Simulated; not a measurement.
**CHNSi (triplet): one geometry, many settings**

Aim: run CHNSi (triplet) at one geometry under a spread of methods and options, and see what each costs and gives.

Computed with an electronic-structure code, Gaussian basis. Level: the settings change from run to run.

20 further runs of the same task are left out: 6 that didn't finish, 14 set aside as unsound or not needed.

## Step 1: What is computed

The geometry is a PBE0/def2-TZVP stationary point (not a proven minimum).

4 atoms, charge 0, spin multiplicity 3.

Atoms are counted from 1 here; the program's logs count them from 0.

Bond lengths: C1–N2 1.240 Å, C1–Si3 1.952 Å, N2–H4 1.013 Å. Angles: N2–C1–Si3 78.7°, C1–N2–H4 135.7°.

Geometry (Å):

```
C     0.00000   -0.78483    0.78018
N     0.00000    0.40929    1.11404
Si    0.00000    0.09862   -0.96069
H     0.00000    0.91659    1.99112
```

## Step 2: BCCD on UHF/STO-3G

The input, in.yaml:

```yaml
crystal:
  periodic: [false, false, false]
  atoms:
    - {symbol: C, position_ang: [0.000000, -0.784833, 0.780179]}
    - {symbol: N, position_ang: [0.000000, 0.409287, 1.114041]}
    - {symbol: Si, position_ang: [0.000000, 0.098619, -0.960690]}
    - {symbol: H, position_ang: [0.000000, 0.916592, 1.991118]}
basis:
  gaussian: {orbitals: STO-3G, fitting: {mean_field: def2-universal-jkfit}}
magnetization: {spin_polarized: true, initial_magnetization: 2}
correlation: {method: bccd, electrons: valence}
accuracy: high
scf: {lower_state_search: off}
output: {forces: true}
```

Started as:

```console
> dft run in.yaml --threads 1 --pin off --events-out ev --progress --plain --max-ram 2393MiB
```

The program printed (excerpt; [...] marks lines left out):

```text
Functional definition: HF
  name "HF"
  cite "Fock, Z. Phys. 61, 126 (1930) doi:10.1007/BF01340294"
  parent pbe
[...]
298 factors; integrals over basis functions are off by at most 7.5e-3 eV
[...]
mean field -10262.45156519 eV, -377.1381388811 hartree, gradient 2.3e-8 eV, S^2 2.048008; 0 other end points of the search recorded, 0 dependent functions left out
7 core orbitals not correlated: weight in the atoms' cores, before any rotation towards them, 1.000 or more for the frozen orbitals, at most 0.000 for the correlated occupied ones
reference -10262.45156519 eV, -377.1381388811 hartree; 8, 6 occupied and 5, 7 virtual orbitals, 298 factors
second order -3.50318755 eV of doubles, -0.00000000 eV of singles
cycle   1  -3.77174423 eV  change   -2.7e-1 eV  update   1.0e-1
[...]
cycle  28  -4.17240115 eV  change    1.2e-9 eV  update   1.6e-9
[...]
Total energy: -10266.62396634 eV, -377.2914717952 hartree
Atom 0 at     0.000000    -0.784833     0.780179 Å, force    -0.000000    -4.767574    -1.165119 eV/Å
Atom 1 at     0.000000     0.409287     1.114041 Å, force     0.000000     3.911137    -1.438910 eV/Å
Atom 2 at     0.000000     0.098619    -0.960690 Å, force    -0.000000    -0.022601     0.370113 eV/Å
Atom 3 at     0.000000     0.916592     1.991118 Å, force    -0.000000     0.879038     2.233916 eV/Å
Dipole moment:    -0.000000     0.239286     0.175528 e Å
Checks for a lower state left out: starts, cluster_reference, orbital_swaps, neighbouring_geometries, increment
```

Run time: 2.8 s. Hardware: 1 thread of Intel Xeon at 2.50GHz, shared host.

From the report: ⟨S²⟩ of the determinant 2.048 (pure triplet: 2.00); correlation -4.1724 eV; largest double amplitude 0.09.

## Step 3: CASSCF(8,6)/6-31G

The input, in.yaml:

```yaml
crystal:
  periodic: [false, false, false]
  atoms:
    - {symbol: C, position_ang: [0.000000, -0.784833, 0.780179]}
    - {symbol: N, position_ang: [0.000000, 0.409287, 1.114041]}
    - {symbol: Si, position_ang: [0.000000, 0.098619, -0.960690]}
    - {symbol: H, position_ang: [0.000000, 0.916592, 1.991118]}
basis:
  gaussian: {orbitals: 6-31G, point_charges: [{charge: 0.50, position_ang: [4.819, 0.439, 0.926]}]}
magnetization: {spin_polarized: false, initial_magnetization: 2}
correlation: {active_space: {window: {electrons: 8, orbitals: 6}, states: [{multiplicity: 3, weights: [0.5, 1, 0.5]}], root: 0}}
output: {forces: true}
```

The command is unchanged.

The program printed (excerpt; [...] marks lines left out):

```text
Functional definition: HF
  name "HF"
  cite "Fock, Z. Phys. 61, 126 (1930) doi:10.1007/BF01340294"
  parent pbe
[...]
754 factors; integrals over basis functions are off by at most 7.1e-8 eV
[...]
mean field -10383.99520524 eV, -381.6047852679 hartree, gradient 2.6e-6 eV, S^2 2.000000; 1 other end points of the search recorded, 0 dependent functions left out
reference -10383.99520524 eV, -381.6047852679 hartree; 15, 13 occupied and 18, 20 virtual orbitals, 754 factors
state -10384.35804167 eV, -381.6181192607 hartree
state -10382.62495208 eV, -381.5544293931 hartree
state -10381.55091974 eV, -381.5149594323 hartree
[...]
Total energy: -10384.35804167 eV, -381.6181192607 hartree
Atom 0 at     0.000000    -0.784833     0.780179 Å, force    -0.034327    -1.250320     1.350643 eV/Å
Atom 1 at     0.000000     0.409287     1.114041 Å, force     0.173574     1.039266     1.576419 eV/Å
Atom 2 at     0.000000     0.098619    -0.960690 Å, force     0.017700     0.662864    -2.123845 eV/Å
Atom 3 at     0.000000     0.916592     1.991118 Å, force    -0.143666    -0.443969    -0.772346 eV/Å
Dipole moment:    -0.080311     0.149970     0.387494 e Å
```

Run time: 8.5 s. Hardware: 1 thread of Intel Xeon at 2.50GHz, shared host.

From the report: 225 determinants; active occupations (of the averaged states) 1.99, 1.99, 1.76, 1.11, 0.62, 0.52.

## Step 4: HF/cc-pVDZ

The input, in.yaml:

```yaml
crystal:
  periodic: [false, false, false]
  atoms:
    - {symbol: C, position_ang: [0.000000, -0.784833, 0.780179]}
    - {symbol: N, position_ang: [0.000000, 0.409287, 1.114041]}
    - {symbol: Si, position_ang: [0.000000, 0.098619, -0.960690]}
    - {symbol: H, position_ang: [0.000000, 0.916592, 1.991118]}
basis:
  gaussian: {orbitals: cc-pVDZ}
magnetization: {spin_polarized: false, initial_magnetization: 2}
hamiltonian: {xc: hf}
accuracy: high
output: {forces: true, orbitals: {seedname: orbitals}}
```

Launched as before.

The program printed (excerpt; [...] marks lines left out):

```text
Functional definition: HF
  name "HF"
  cite "Fock, Z. Phys. 61, 126 (1930) doi:10.1007/BF01340294"
  parent pbe
[...]
1116 factors; integrals over basis functions are off by at most 3.5e-9 eV
[...]
mean field -10386.34266522 eV, -381.6910528309 hartree, gradient 3.4e-8 eV, S^2 2.000000; 1 other end points of the search recorded, 0 dependent functions left out
[...]
reference -10386.34266522 eV, -381.6910528309 hartree; 15, 13 occupied and 36, 38 virtual orbitals, 1116 factors
Total energy: -10386.34266522 eV, -381.6910528309 hartree
Atom 0 at     0.000000    -0.784833     0.780179 Å, force    -0.000000     0.207086     0.931442 eV/Å
Atom 1 at     0.000000     0.409287     1.114041 Å, force     0.000000    -0.046698    -0.230249 eV/Å
Atom 2 at     0.000000     0.098619    -0.960690 Å, force    -0.000000     0.277746    -0.535845 eV/Å
Atom 3 at     0.000000     0.916592     1.991118 Å, force     0.000000    -0.438135    -0.165348 eV/Å
Dipole moment:     0.000000     0.191978     0.384352 e Å
```

Run time: 7.6 s. Hardware: 1 thread of Intel Xeon at 2.50GHz, shared host.

## Step 5: CCSD/cc-pVDZ

in.yaml: that of step 4 with these lines changed.

```diff
@@ -10,4 +10,4 @@
 magnetization: {spin_polarized: false, initial_magnetization: 2}
-hamiltonian: {xc: hf}
-accuracy: high
-output: {forces: true, orbitals: {seedname: orbitals}}
+hamiltonian: {xc: {name: PBE}}
+correlation: {method: ccsd, electrons: outside_noble_gas, diis_vectors: 4}
+output: {forces: true}
```

Same command.

The program printed (excerpt; [...] marks lines left out):

```text
Functional definition: PBE
  name "PBE"
  cite "Perdew, Burke & Ernzerhof, Phys. Rev. Lett. 77, 3865 (1996) doi:10.1103/PhysRevLett.77.3865"
  parent pbe
[...]
499 factors; integrals over basis functions are off by at most 1.4e-3 eV
[...]
mean field -10409.42964930 eV, -382.5394838468 hartree, gradient 9.6e-7 eV, S^2 2.000000; 2 other end points of the search recorded, 0 dependent functions left out
[...]
7 core orbitals not correlated: weight in the atoms' cores, before any rotation towards them, 1.000 or more for the frozen orbitals, at most 0.000 for the correlated occupied ones
reference -10385.56270472 eV, -381.6623898111 hartree; 8, 6 occupied and 36, 38 virtual orbitals, 499 factors
second order -10.05459763 eV of doubles, -0.57773446 eV of singles
cycle   1  -10.18750896 eV  change    4.4e-1 eV  update   1.1e-1
[...]
cycle  17  -10.72151595 eV  change    5.8e-7 eV  update   1.5e-6
[...]
Total energy: -10396.28422066 eV, -382.0563982548 hartree
Atom 0 at     0.000000    -0.784833     0.780179 Å, force    -0.000000    -1.452674     0.488570 eV/Å
Atom 1 at     0.000000     0.409287     1.114041 Å, force     0.000000     0.998035     0.164212 eV/Å
Atom 2 at     0.000000     0.098619    -0.960690 Å, force    -0.000000     0.328836    -1.011840 eV/Å
Atom 3 at     0.000000     0.916592     1.991118 Å, force     0.000000     0.125804     0.359057 eV/Å
Dipole moment:    -0.000000     0.254419     0.424144 e Å
```

It took 25 s on 1 thread of Intel Xeon at 2.50GHz, shared host.

From the report: correlation -10.7215 eV; T1 0.031; largest double amplitude 0.08. The orbitals are Kohn-Sham ones, so correlation energy and T1 don't compare with those on Hartree-Fock orbitals.

## Step 6: CCSD/cc-pVDZ

in.yaml: that of step 5 with these lines changed.

```diff
@@ -10,4 +10,4 @@
 magnetization: {spin_polarized: false, initial_magnetization: 2}
-hamiltonian: {xc: {name: PBE}}
-correlation: {method: ccsd, electrons: outside_noble_gas, diis_vectors: 4}
-output: {forces: true}
+hamiltonian: {xc: {name: B3LYP}}
+correlation: {method: ccsd, electrons: outside_noble_gas}
+accuracy: high
```

The command is unchanged.

The program printed (excerpt; [...] marks lines left out):

```text
Functional definition: B3LYP
  name "B3LYP"
  cite "Stephens, Devlin, Chabalowski & Frisch, J. Phys. Chem. 98, 11623 (1994) doi:10.1021/j100096a001"
  cite "Becke, Phys. Rev. A 38, 3098 (1988) doi:10.1103/PhysRevA.38.3098"
  cite "Lee, Yang & Parr, Phys. Rev. B 37, 785 (1988) doi:10.1103/PhysRevB.37.785"
  cite "Vosko, Wilk & Nusair, Can. J. Phys. 58, 1200 (1980) doi:10.1139/p80-159"
[...]
1116 factors; integrals over basis functions are off by at most 3.5e-9 eV
[...]
mean field -10416.83731009 eV, -382.8117103600 hartree, gradient 7.8e-8 eV, S^2 2.000000; 4 other end points of the search recorded, 0 dependent functions left out
[...]
7 core orbitals not correlated: weight in the atoms' cores, before any rotation towards them, 1.000 or more for the frozen orbitals, at most 0.000 for the correlated occupied ones
reference -10385.82337654 eV, -381.6719693239 hartree; 8, 6 occupied and 36, 38 virtual orbitals, 1116 factors
second order -9.86634559 eV of doubles, -0.45126641 eV of singles
cycle   1  -10.01426436 eV  change    3.0e-1 eV  update   1.1e-1
[...]
cycle  29  -10.50575490 eV  change  -2.5e-10 eV  update  9.4e-10
Total energy: -10396.32913144 eV, -382.0580486954 hartree
```

Run time: 35 s. Hardware: 1 thread of Intel Xeon at 2.50GHz, shared host.

From the report: correlation -10.5058 eV; T1 0.022; largest double amplitude 0.08. The orbitals are Kohn-Sham ones, so correlation energy and T1 don't compare with those on Hartree-Fock orbitals.

## Step 7: The runs in one table

Where basis and cores are those of an earlier UCCSDT(Q)/cc-pVDZ run (-10396.9612 eV), and the state is the same kind, the miss against it is given.

```tsv
level	correlated	functions	energy (eV)	from UCCSDT(Q) (meV)	time
BCCD on UHF/STO-3G	valence	20	-10266.6240		2.8 s
CASSCF(8,6)/6-31G (lowest root of an average, beside a point charge)		33	-10384.3580		8.5 s
HF/cc-pVDZ		51	-10386.3427	10618.5	7.6 s
CCSD/cc-pVDZ (on PBE orbitals)	outside noble gas	51	-10396.2842	677.0	25 s
CCSD/cc-pVDZ (on B3LYP orbitals)	outside noble gas	51	-10396.3291	632.1	35 s
```

## Step 8: Results

| quantity | value |
| --- | --- |
| runs | 5 |
| quickest | BCCD on UHF/STO-3G, 2.8 s |
| slowest | CCSD/cc-pVDZ (on B3LYP orbitals), 35 s |

What this shows: Total energies in different bases, with other cores or another treatment of relativity can't be set against each other. CCSD/cc-pVDZ (on B3LYP orbitals) took 12 times as long as BCCD on UHF/STO-3G; the jobs differ in more than the method. Among the correlated runs with a miss given, it spans +632 to +677 meV. Hartree-Fock, CASSCF and CASCI lack dynamic correlation by design. Cores frozen from Kohn-Sham orbitals shift the total energy.
